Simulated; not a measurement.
# C₂H₈N₂: one molecule under many settings

How do the results and run time of C₂H₈N₂ respond when the settings are drawn wide?

Program: an electronic-structure code, Gaussian basis. Level of theory: the settings change from run to run. These are calculated values, not measurements.

## Step 1: The molecule

The geometry comes from an earlier relaxation with PBE0-D4 in a triple-zeta def2 set; it is a stationary point, not always the lowest conformer.

12 atoms, charge 0, spin multiplicity 1.

Atoms are counted from 1 here; the program's logs count them from 0.

Bond lengths: C1–N2 1.449 Å, C1–H5 1.100 Å, C1–H6 1.092 Å, C1–H7 1.094 Å, N2–N3 1.406 Å, N2–H8 1.011 Å, N3–C4 1.449 Å, N3–H9 1.011 Å, C4–H10 1.100 Å, C4–H11 1.094 Å, C4–H12 1.092 Å. Angles: N2–C1–H5 115.4°, N2–C1–H6 108.1°, N2–C1–H7 109.5°, H5–C1–H6 108.0°, H5–C1–H7 108.0°, H6–C1–H7 107.5°, C1–N2–N3 117.1°, C1–N2–H8 111.1°, N3–N2–H8 107.8°, N2–N3–C4 117.1°, N2–N3–H9 107.8°, C4–N3–H9 111.1°, N3–C4–H10 115.4°, N3–C4–H11 109.5°, N3–C4–H12 108.1°, H10–C4–H11 108.0°, H10–C4–H12 108.0°, H11–C4–H12 107.5°.

As a file:

```
C    -1.08063    0.96467   -0.24935
N    -0.85486   -0.03680    0.77259
N     0.46008   -0.50888    0.92649
C     1.20436   -0.79366   -0.28315
H    -0.83180    0.65687   -1.27533
H    -2.13716    1.24083   -0.22660
H    -0.50034    1.86191   -0.01498
H    -1.45676   -0.83786    0.63579
H     0.95745    0.14767    1.51323
H     1.35100    0.06087   -0.95960
H     0.69985   -1.58625   -0.84350
H     2.18881   -1.16940    0.00441
```

## Step 2: wPBEh/def2-SVP

Options: unrestricted orbitals, relativity set to none.

in.yaml reads:

```yaml
crystal:
  periodic: [false, false, false]
  atoms:
    - {symbol: C, position_ang: [-1.080634, 0.964673, -0.249349]}
    - {symbol: N, position_ang: [-0.854860, -0.036801, 0.772586]}
    - {symbol: N, position_ang: [0.460084, -0.508881, 0.926490]}
    - {symbol: C, position_ang: [1.204355, -0.793657, -0.283154]}
    - {symbol: H, position_ang: [-0.831802, 0.656875, -1.275333]}
    - {symbol: H, position_ang: [-2.137164, 1.240834, -0.226600]}
    - {symbol: H, position_ang: [-0.500337, 1.861911, -0.014980]}
    - {symbol: H, position_ang: [-1.456764, -0.837858, 0.635788]}
    - {symbol: H, position_ang: [0.957447, 0.147671, 1.513230]}
    - {symbol: H, position_ang: [1.350999, 0.060871, -0.959598]}
    - {symbol: H, position_ang: [0.699851, -1.586248, -0.843501]}
    - {symbol: H, position_ang: [2.188815, -1.169401, 0.004412]}
basis:
  gaussian: {orbitals: def2-SVP}
magnetization: {spin_polarized: true, initial_magnetization: 0}
hamiltonian: {xc: {name: wPBEh}, pseudopotentials: {relativity: none}}
output: {forces: true}
```

Started as:

```console
$ dft run in.yaml --threads 4 --pin off --events-out ev --progress --plain --max-ram 10444MiB
```

The log of the run:

```text
Functional definition: wPBEh
  name "wPBEh"
  cite "Heyd, Scuseria & Ernzerhof, J. Chem. Phys. 118, 8207 (2003) doi:10.1063/1.1564060"
  cite "Krukau, Vydrov, Izmaylov & Scuseria, J. Chem. Phys. 125, 224106 (2006) doi:10.1063/1.2404663"
  cite "Heyd & Scuseria, J. Chem. Phys. 120, 7274 (2004) doi:10.1063/1.1668634"
  cite "Ernzerhof & Perdew, J. Chem. Phys. 109, 3313 (1998) doi:10.1063/1.476928"
  cite "Perdew, Burke & Ernzerhof, Phys. Rev. Lett. 77, 3865 (1996) doi:10.1103/PhysRevLett.77.3865"
  parent pbe
  parameter a = 0.25
  parameter omega = 0.11/bohr
  exchange = wpbe_x - a*pbe_x_sr(omega) + a*exact_x_sr(omega)
  correlation = pbe_c
994 factors; integrals over basis functions are off by at most 1.6e-3 eV
86 factors; integrals over basis functions are off by at most 3.2e-7 eV
mean field evaluation 1: about -5166.6785 eV, gradient 3.7e1 eV
mean field evaluation 2: about -5164.2506 eV, gradient 4.3e1 eV
mean field evaluation 4: about -5173.3153 eV, gradient 1.6e0 eV
mean field evaluation 8: about -5173.6509 eV, gradient 1.0e-1 eV
mean field evaluation 16: about -5173.6509 eV, gradient 5.2e-5 eV
mean field -5173.65091414 eV, -190.1281642680 hartree, gradient 5.2e-5 eV, S^2 0.000000; 0 other end points of the search recorded, 0 dependent functions left out
the calculation of the forces begins
reference -5173.65094635 eV, -190.1281654518 hartree; 17, 17 occupied and 79, 79 virtual orbitals, 994 factors
Total energy: -5173.65094635 eV, -190.1281654518 hartree
Atom 0 at    -1.080634     0.964673    -0.249349 Å, force     0.002704    -0.309923     0.326206 eV/Å
Atom 1 at    -0.854860    -0.036801     0.772586 Å, force     0.379038     0.077988    -0.022598 eV/Å
Atom 2 at     0.460084    -0.508881     0.926490 Å, force    -0.324499    -0.002680    -0.211946 eV/Å
Atom 3 at     1.204355    -0.793657    -0.283154 Å, force    -0.173465     0.073907     0.408556 eV/Å
Atom 4 at    -0.831802     0.656875    -1.275333 Å, force     0.053588    -0.037230    -0.306932 eV/Å
Atom 5 at    -2.137164     1.240834    -0.226600 Å, force    -0.274661     0.105602    -0.021536 eV/Å
Atom 6 at    -0.500337     1.861911    -0.014980 Å, force     0.146578     0.264118     0.034049 eV/Å
Atom 7 at    -1.456764    -0.837858     0.635788 Å, force    -0.198907    -0.185559    -0.011324 eV/Å
Atom 8 at     0.957447     0.147671     1.513230 Å, force     0.160951     0.133118     0.174621 eV/Å
Atom 9 at     1.350999     0.060871    -0.959598 Å, force     0.069877     0.207885    -0.224443 eV/Å
Atom 10 at     0.699851    -1.586248    -0.843501 Å, force    -0.112482    -0.216995    -0.180640 eV/Å
Atom 11 at     2.188815    -1.169401     0.004412 Å, force     0.271278    -0.110230     0.035987 eV/Å
Dipole moment:     0.060876     0.084149    -0.262005 e Å
```

Run time: 1.1 s. Hardware: 4 threads of Intel Xeon 6975P-C, shared host.

Largest force 0.450 eV/Å, dipole 1.35 D, ⟨S²⟩ 0.000.

## Step 3: revPBE0/def2-TZVP

Options: D3(BJ) dispersion.

Changes to in.yaml since step 2:

```diff
@@ -16,5 +16,4 @@
 basis:
-  gaussian: {orbitals: def2-SVP}
-magnetization: {spin_polarized: true, initial_magnetization: 0}
-hamiltonian: {xc: {name: wPBEh}, pseudopotentials: {relativity: none}}
+  gaussian: {orbitals: def2-TZVP}
+hamiltonian: {xc: {name: revPBE0}, dispersion: d3bj}
 output: {forces: true}
```

Launched as before.

The log of the run:

```text
Functional definition: revPBE0
  name "revPBE0"
  cite "Zhang & Yang, Phys. Rev. Lett. 80, 890 (1998) doi:10.1103/PhysRevLett.80.890"
  cite "Adamo & Barone, J. Chem. Phys. 110, 6158 (1999) doi:10.1063/1.478522"
  cite "Perdew, Burke & Ernzerhof, Phys. Rev. Lett. 77, 3865 (1996) doi:10.1103/PhysRevLett.77.3865"
  parameter a = 0.25
  parameter kappa = 1.245
  parameter beta = 0.06672455060314922
  exchange = (1 - a)*pbe_x(kappa = kappa, mu = beta*pi^2/3) + a*exact_x
  correlation = pbe_c(beta = beta)
1022 factors; their error is unknown
mean field evaluation 1: about -5174.9743 eV, gradient 6.0e1 eV
mean field evaluation 2: about -5171.5920 eV, gradient 7.0e1 eV
mean field evaluation 4: about -5182.8667 eV, gradient 3.1e0 eV
mean field evaluation 8: about -5182.8782 eV, gradient 5.0e-2 eV
mean field -5182.87820503 eV, -190.4672609540 hartree, gradient 5.0e-5 eV, S^2 0.000000; 0 other end points of the search recorded, 0 dependent functions left out
the calculation of the forces begins
reference -5182.87824097 eV, -190.4672622748 hartree; 17, 17 occupied and 155, 155 virtual orbitals, 1022 factors
Total energy: -5183.33394383 eV, -190.4840090458 hartree
Atom 0 at    -1.080634     0.964673    -0.249349 Å, force    -0.030780     0.086536    -0.091556 eV/Å
Atom 1 at    -0.854860    -0.036801     0.772586 Å, force    -0.113994    -0.020554     0.098125 eV/Å
Atom 2 at     0.460084    -0.508881     0.926490 Å, force     0.061327    -0.052313     0.128686 eV/Å
Atom 3 at     1.204355    -0.793657    -0.283154 Å, force     0.075806    -0.024281    -0.102379 eV/Å
Atom 4 at    -0.831802     0.656875    -1.275333 Å, force    -0.000641    -0.002210    -0.002890 eV/Å
Atom 5 at    -2.137164     1.240834    -0.226600 Å, force    -0.013916     0.001075    -0.001334 eV/Å
Atom 6 at    -0.500337     1.861911    -0.014980 Å, force     0.011198    -0.000515     0.001512 eV/Å
Atom 7 at    -1.456764    -0.837858     0.635788 Å, force     0.009630     0.000561    -0.015203 eV/Å
Atom 8 at     0.957447     0.147671     1.513230 Å, force    -0.002561     0.009230    -0.015263 eV/Å
Atom 9 at     1.350999     0.060871    -0.959598 Å, force     0.001480     0.003342    -0.000628 eV/Å
Atom 10 at     0.699851    -1.586248    -0.843501 Å, force    -0.010815     0.001070    -0.003080 eV/Å
Atom 11 at     2.188815    -1.169401     0.004412 Å, force     0.013266    -0.001942     0.004012 eV/Å
Dipole moment:     0.061822     0.085454    -0.266071 e Å
```

Wall time 0.95 s (4 threads of Intel Xeon 6975P-C, shared host).

Largest force 0.152 eV/Å, dipole 1.37 D.

## Step 4: B3LYP5/def2-TZVPP

Options: charge +1, multiplicity 2, restricted open-shell orbitals.

Changes to in.yaml since step 3:

```diff
@@ -16,4 +16,6 @@
 basis:
-  gaussian: {orbitals: def2-TZVP}
-hamiltonian: {xc: {name: revPBE0}, dispersion: d3bj}
+  gaussian: {orbitals: def2-TZVPP}
+total_charge: 1
+magnetization: {spin_polarized: false, initial_magnetization: 1}
+hamiltonian: {xc: {name: B3LYP5}}
 output: {forces: true}
```

Same command.

The log of the run:

```text
Functional definition: B3LYP5
  name "B3LYP5"
  cite "Stephens, Devlin, Chabalowski & Frisch, J. Phys. Chem. 98, 11623 (1994) doi:10.1021/j100096a001"
  cite "Becke, Phys. Rev. A 38, 3098 (1988) doi:10.1103/PhysRevA.38.3098"
  cite "Lee, Yang & Parr, Phys. Rev. B 37, 785 (1988) doi:10.1103/PhysRevB.37.785"
  cite "Vosko, Wilk & Nusair, Can. J. Phys. 58, 1200 (1980) doi:10.1139/p80-159"
  parameter a0 = 0.2
  parameter ax = 0.72
  parameter ac = 0.81
  exchange = (1 - a0 - ax)*slater_x + ax*b88_x + a0*exact_x
  correlation = (1 - ac)*vwn5_c + ac*lyp_c
1142 factors; their error is unknown
mean field evaluation 1: about -5159.3577 eV, gradient 7.9e1 eV
mean field evaluation 2: about -5153.0881 eV, gradient 9.2e1 eV
mean field evaluation 4: about -5172.5423 eV, gradient 1.7e1 eV
mean field evaluation 8: about -5173.1635 eV, gradient 2.4e0 eV
mean field evaluation 16: about -5159.3621 eV, gradient 7.9e1 eV
mean field evaluation 32: about -4948.9607 eV, gradient 1.2e2 eV
mean field -5173.46170153 eV, -190.1212108329 hartree, gradient 6.7e-6 eV, S^2 0.750000; 5 other end points of the search recorded, 0 dependent functions left out
the calculation of the forces begins
reference -5173.46192744 eV, -190.1212191348 hartree; 17, 16 occupied and 219, 220 virtual orbitals, 1142 factors
Total energy: -5173.46192744 eV, -190.1212191348 hartree
Atom 0 at    -1.080634     0.964673    -0.249349 Å, force    -0.648770     2.170500     0.842880 eV/Å
Atom 1 at    -0.854860    -0.036801     0.772586 Å, force     1.149086    -2.037719    -0.987136 eV/Å
Atom 2 at     0.460084    -0.508881     0.926490 Å, force    -0.908271     2.370590    -0.049405 eV/Å
Atom 3 at     1.204355    -0.793657    -0.283154 Å, force     0.529750    -2.335097    -0.330321 eV/Å
Atom 4 at    -0.831802     0.656875    -1.275333 Å, force     0.220434    -0.555309     0.288250 eV/Å
Atom 5 at    -2.137164     1.240834    -0.226600 Å, force     0.111828    -0.057727     0.029627 eV/Å
Atom 6 at    -0.500337     1.861911    -0.014980 Å, force    -0.044146    -0.015523    -0.121389 eV/Å
Atom 7 at    -1.456764    -0.837858     0.635788 Å, force    -0.169810    -0.352478    -0.180912 eV/Å
Atom 8 at     0.957447     0.147671     1.513230 Å, force     0.181151     0.368169     0.132074 eV/Å
Atom 9 at     1.350999     0.060871    -0.959598 Å, force    -0.387250     0.324712     0.429668 eV/Å
Atom 10 at     0.699851    -1.586248    -0.843501 Å, force     0.086778     0.074495    -0.062063 eV/Å
Atom 11 at     2.188815    -1.169401     0.004412 Å, force    -0.120779     0.045388     0.008727 eV/Å
Dipole moment:     0.029146     0.040280    -0.125428 e Å
```

Wall time 12 s (4 threads of Intel Xeon 6975P-C, shared host); peak memory 0.9 GiB.

Largest force 2.539 eV/Å.

## Step 5: revPBE/aug-cc-pVDZ

Options: charge +1, multiplicity 2.

Changes to in.yaml since step 4:

```diff
@@ -16,6 +16,6 @@
 basis:
-  gaussian: {orbitals: def2-TZVPP}
+  gaussian: {orbitals: aug-cc-pVDZ}
 total_charge: 1
-magnetization: {spin_polarized: false, initial_magnetization: 1}
-hamiltonian: {xc: {name: B3LYP5}}
+magnetization: {spin_polarized: true, initial_magnetization: 1}
+hamiltonian: {xc: {name: revPBE}}
 output: {forces: true}
```

The command is unchanged.

The log of the run:

```text
Functional definition: revPBE
  name "revPBE"
  cite "Zhang & Yang, Phys. Rev. Lett. 80, 890 (1998) doi:10.1103/PhysRevLett.80.890"
  cite "Perdew, Burke & Ernzerhof, Phys. Rev. Lett. 77, 3865 (1996) doi:10.1103/PhysRevLett.77.3865"
  parameter kappa = 1.245
  parameter beta = 0.06672455060314922
  exchange = pbe_x(kappa = kappa, mu = beta*pi^2/3)
  correlation = pbe_c(beta = beta)
1456 factors; their error is unknown
mean field evaluation 1: about -5155.3550 eV, gradient 6.2e1 eV
mean field evaluation 2: about -5132.2862 eV, gradient 9.1e1 eV
mean field evaluation 4: about -5173.3134 eV, gradient 1.2e1 eV
mean field evaluation 8: about -5173.9400 eV, gradient 1.7e-1 eV
mean field evaluation 16: about -5173.8967 eV, gradient 1.1e-2 eV
mean field evaluation 32: about -5173.6525 eV, gradient 8.8e-2 eV
mean field -5173.89668878 eV, -190.1371963195 hartree, gradient 3.3e-5 eV, S^2 0.752097; 3 other end points of the search recorded, 0 dependent functions left out
the calculation of the forces begins
reference -5173.89675668 eV, -190.1371988149 hartree; 17, 16 occupied and 147, 148 virtual orbitals, 1456 factors
Total energy: -5173.89675668 eV, -190.1371988149 hartree
Atom 0 at    -1.080634     0.964673    -0.249349 Å, force    -0.576170     1.820322     1.028005 eV/Å
Atom 1 at    -0.854860    -0.036801     0.772586 Å, force     0.740514    -1.410033    -0.755404 eV/Å
Atom 2 at     0.460084    -0.508881     0.926490 Å, force    -0.549922     1.673463    -0.064930 eV/Å
Atom 3 at     1.204355    -0.793657    -0.283154 Å, force     0.344411    -2.140743    -0.030255 eV/Å
Atom 4 at    -0.831802     0.656875    -1.275333 Å, force     0.324624    -0.651706    -0.235039 eV/Å
Atom 5 at    -2.137164     1.240834    -0.226600 Å, force    -0.391600     0.074080     0.032883 eV/Å
Atom 6 at    -0.500337     1.861911    -0.014980 Å, force     0.234344     0.417393    -0.022969 eV/Å
Atom 7 at    -1.456764    -0.837858     0.635788 Å, force    -0.482849    -0.768813    -0.249190 eV/Å
Atom 8 at     0.957447     0.147671     1.513230 Å, force     0.438701     0.707810     0.439155 eV/Å
Atom 9 at     1.350999     0.060871    -0.959598 Å, force    -0.284038     0.707831     0.060148 eV/Å
Atom 10 at     0.699851    -1.586248    -0.843501 Å, force    -0.149392    -0.299982    -0.342508 eV/Å
Atom 11 at     2.188815    -1.169401     0.004412 Å, force     0.351376    -0.129623     0.140104 eV/Å
Dipole moment:     0.031958     0.044173    -0.137544 e Å
```

It took 2.7 s on 4 threads of Intel Xeon 6975P-C, shared host.

Largest force 2.168 eV/Å, ⟨S²⟩ 0.752.

## Step 6: PBEsol/x2c-TZVPPall

Options: unrestricted orbitals, D4 dispersion, high accuracy, the search for lower states set to off.

Changes to in.yaml since step 5:

```diff
@@ -16,6 +16,7 @@
 basis:
-  gaussian: {orbitals: aug-cc-pVDZ}
-total_charge: 1
-magnetization: {spin_polarized: true, initial_magnetization: 1}
-hamiltonian: {xc: {name: revPBE}}
+  gaussian: {orbitals: x2c-TZVPPall}
+magnetization: {spin_polarized: true, initial_magnetization: 0}
+hamiltonian: {xc: {name: PBEsol}, dispersion: d4}
+accuracy: high
+scf: {lower_state_search: off}
 output: {forces: true}
```

Launched as before.

The log of the run:

```text
Functional definition: PBEsol
  name "PBEsol"
  cite "Perdew et al., Phys. Rev. Lett. 100, 136406 (2008) doi:10.1103/PhysRevLett.100.136406"
  cite "Perdew, Burke & Ernzerhof, Phys. Rev. Lett. 77, 3865 (1996) doi:10.1103/PhysRevLett.77.3865"
  parent pbesol
  exchange = pbesol_x
  correlation = pbesol_c
these checks for a lower state are left out or cut short: stability, starts, cluster_reference, orbital_swaps, neighbouring_geometries, increment
4335 factors; integrals over basis functions are off by at most 7.7e-9 eV
mean field evaluation 1: about -5145.8824 eV, gradient 5.6e1 eV
mean field evaluation 2: about -5118.2575 eV, gradient 9.3e1 eV
mean field evaluation 4: about -5159.6184 eV, gradient 7.6e0 eV
mean field evaluation 8: about -5159.8449 eV, gradient 5.8e-2 eV
mean field evaluation 16: about -5159.8449 eV, gradient 7.9e-6 eV
mean field -5159.84490301 eV, -189.6208027172 hartree, gradient 6.6e-8 eV, S^2 0.000000; 0 other end points of the search recorded, 0 dependent functions left out
the calculation of the forces begins
reference -5159.84490698 eV, -189.6208028630 hartree; 17, 17 occupied and 219, 219 virtual orbitals, 4335 factors
Total energy: -5159.90270024 eV, -189.6229267260 hartree
Relativity: scalar
Atom 0 at    -1.080634     0.964673    -0.249349 Å, force     0.048611    -0.163216     0.129831 eV/Å
Atom 1 at    -0.854860    -0.036801     0.772586 Å, force     0.130696     0.316595     0.154776 eV/Å
Atom 2 at     0.460084    -0.508881     0.926490 Å, force    -0.139793    -0.329237    -0.115468 eV/Å
Atom 3 at     1.204355    -0.793657    -0.283154 Å, force    -0.117303     0.068280     0.165642 eV/Å
Atom 4 at    -0.831802     0.656875    -1.275333 Å, force     0.089084    -0.080289    -0.331095 eV/Å
Atom 5 at    -2.137164     1.240834    -0.226600 Å, force    -0.301413     0.086154     0.001349 eV/Å
Atom 6 at    -0.500337     1.861911    -0.014980 Å, force     0.164055     0.264699     0.071891 eV/Å
Atom 7 at    -1.456764    -0.837858     0.635788 Å, force    -0.290825    -0.378753    -0.049373 eV/Å
Atom 8 at     0.957447     0.147671     1.513230 Å, force     0.234658     0.301135     0.291064 eV/Å
Atom 9 at     1.350999     0.060871    -0.959598 Å, force     0.041836     0.261262    -0.232397 eV/Å
Atom 10 at     0.699851    -1.586248    -0.843501 Å, force    -0.143449    -0.236230    -0.160414 eV/Å
Atom 11 at     2.188815    -1.169401     0.004412 Å, force     0.283841    -0.110399     0.074195 eV/Å
Dipole moment:     0.058466     0.080816    -0.251630 e Å
Checks for a lower state left out: stability, starts, cluster_reference, orbital_swaps, neighbouring_geometries, increment
```

Run time: 7.5 s. Hardware: 4 threads of Intel Xeon 6975P-C, shared host; peak memory 1.2 GiB.

Largest force 0.480 eV/Å, dipole 1.30 D, ⟨S²⟩ 0.000.

## Step 7: rPW86-PBE/6-31G

Set apart from the defaults: finite nuclei, relativity set to scalar.

Changes to in.yaml since step 6:

```diff
@@ -16,7 +16,4 @@
 basis:
-  gaussian: {orbitals: x2c-TZVPPall}
-magnetization: {spin_polarized: true, initial_magnetization: 0}
-hamiltonian: {xc: {name: PBEsol}, dispersion: d4}
-accuracy: high
-scf: {lower_state_search: off}
+  gaussian: {orbitals: 6-31G, nuclear_model: gaussian}
+hamiltonian: {xc: {name: rPW86-PBE}, pseudopotentials: {relativity: scalar}}
 output: {forces: true}
```

Launched as before.

The log of the run:

```text
Functional definition: rPW86-PBE
  name "rPW86-PBE"
  cite "Murray, Lee & Langreth, J. Chem. Theory Comput. 5, 2754 (2009) doi:10.1021/ct900365q"
  cite "Perdew, Burke & Ernzerhof, Phys. Rev. Lett. 77, 3865 (1996) doi:10.1103/PhysRevLett.77.3865"
  parent pbe
  exchange = rpw86_x
  correlation = pbe_c
777 factors; integrals over basis functions are off by at most 1.9e-4 eV
mean field evaluation 1: about -5184.9409 eV, gradient 6.4e1 eV
mean field evaluation 2: about -5171.5492 eV, gradient 9.7e1 eV
mean field evaluation 4: about -5194.8915 eV, gradient 5.4e0 eV
mean field evaluation 8: about -5194.9390 eV, gradient 1.5e-2 eV
mean field -5194.93901545 eV, -190.9104875617 hartree, gradient 9.8e-6 eV, S^2 0.000000; 0 other end points of the search recorded, 0 dependent functions left out
the calculation of the forces begins
reference -5194.93908941 eV, -190.9104902798 hartree; 17, 17 occupied and 35, 35 virtual orbitals, 777 factors
Total energy: -5194.93908941 eV, -190.9104902798 hartree
Relativity: scalar
Atom 0 at    -1.080634     0.964673    -0.249349 Å, force    -0.248983     0.629782    -0.341890 eV/Å
Atom 1 at    -0.854860    -0.036801     0.772586 Å, force    -0.831872    -0.218275     0.286257 eV/Å
Atom 2 at     0.460084    -0.508881     0.926490 Å, force     0.611181    -0.086858     0.663767 eV/Å
Atom 3 at     1.204355    -0.793657    -0.283154 Å, force     0.444240    -0.359863    -0.498651 eV/Å
Atom 4 at    -0.831802     0.656875    -1.275333 Å, force     0.071419    -0.023681    -0.369756 eV/Å
Atom 5 at    -2.137164     1.240834    -0.226600 Å, force    -0.261509     0.098400    -0.031775 eV/Å
Atom 6 at    -0.500337     1.861911    -0.014980 Å, force     0.136479     0.256071     0.022219 eV/Å
Atom 7 at    -1.456764    -0.837858     0.635788 Å, force    -0.502504    -0.403332     0.163461 eV/Å
Atom 8 at     0.957447     0.147671     1.513230 Å, force     0.337943     0.175888     0.544746 eV/Å
Atom 9 at     1.350999     0.060871    -0.959598 Å, force     0.080683     0.233924    -0.284889 eV/Å
Atom 10 at     0.699851    -1.586248    -0.843501 Å, force    -0.099614    -0.205119    -0.180734 eV/Å
Atom 11 at     2.188815    -1.169401     0.004412 Å, force     0.262539    -0.096936     0.027246 eV/Å
Dipole moment:     0.074146     0.102491    -0.319115 e Å
```

Run time: 0.85 s. Hardware: 4 threads of Intel Xeon 6975P-C, shared host.

Largest force 0.906 eV/Å, dipole 1.65 D.

[end of part 1 of 2]
